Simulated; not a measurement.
Tetradymite Bi₂Se₃ was calculated with PBE-D3(BJ) (plane waves, PAW).

Settings: plane-wave cutoff 520 eV, 10×10×10 k mesh, Fermi–Dirac smearing 0.01 eV, scalar-relativistic PAW data made under PBE.

Cell (relaxed at this level):

Space group R-3m, hexagonal axes (No. 166); a = b = 4.143 Å, c = 28.476 Å, α = β = 90.00°, γ = 120.00°

```
atom  site  symmetry       x       y       z
----  ----  --------  ------  ------  ------
Bi      6c        3m  0.0000  0.0000  0.4008
Se      3a       -3m  0.0000  0.0000  0.0000
Se      6c        3m  0.0000  0.0000  0.2106
```
(The calculation used a cell of 5 atoms; values per cell refer to that cell.)

**Question.** Estimate the bulk modulus B0, band gap and pressure derivative B′ of the bulk modulus that the calculation returns.

**Answer.** 
- bulk modulus B0 = 36.0 GPa
- band gap = 0.17 eV
- pressure derivative B′ of the bulk modulus = 11.0

Measured, for comparison: band gap 0.3 eV (temperature not stated, no zero-point or thermal correction; as tabulated in Park and Ryu (2016), arXiv:1610.06451).

Note: the bulk modulus comes from volumes at which shape and atoms were relaxed.

Spin–orbit coupling is not included. In Bi₂Se₃ it inverts the band edges at Γ and makes the crystal a topological insulator, so the gap of 0.17 eV, between uninverted bands, is not of the same kind as the measured one.

The computed numbers hold no vibrational or temperature effects.

The result took very roughly 30 core-minutes.
